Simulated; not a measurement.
According to DFT-LDA with PAW potentials, W in the bcc (W type) structure (Im-3m) relaxes to a = 3.136 Å.

Electronic character: metallic (no gap).

Measured, for comparison: a (Å) 3.160 [static lattice; 0 K; as given in Daniel Mejia-Rodriguez, S. B. Trickey, Physical review. B. (2018), arXiv:1807.09216] against 3.136. The calculation is for a static lattice.

The cell was relaxed with LDA under the symmetry of its start. The run is not spin-polarised. Spin–orbit coupling is left out wherever it is not named.

Potentials: the later of the program's two PAW sets.
